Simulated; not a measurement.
Problem. SrTiO3 (cubic perovskite, space group No. 221) is relaxed with the unnamed program at the r²SCAN level (PAW). What lattice parameters of the conventional cell result?

Solution. a = 3.907 Å.

Problem. Is it a metal or does it have a gap at this level?

Solution. A gap of 2.26 eV, indirect.

Measured, for comparison: gap (eV) 3.59 [indirect; static lattice; as given in Anna Miglio, Véronique Brousseau-Couture, Emile Godbout et al., npj Computational Materials (2020), arXiv:2011.12765] against 2.26; a (Å) 3.890 [0 K or low temperature; 0 K; as given in D. I. Bilc, R. Orlando, R. Shaltaf et al., Physical Review B (2008), arXiv:0805.0753] against 3.907. The calculation is for a static lattice.

Space group Pm-3m (cubic perovskite). The cell was relaxed with r²SCAN under the symmetry of its start. No spin polarisation was allowed. Spin–orbit coupling is left out.

Potentials: the later of the program's two PAW sets.
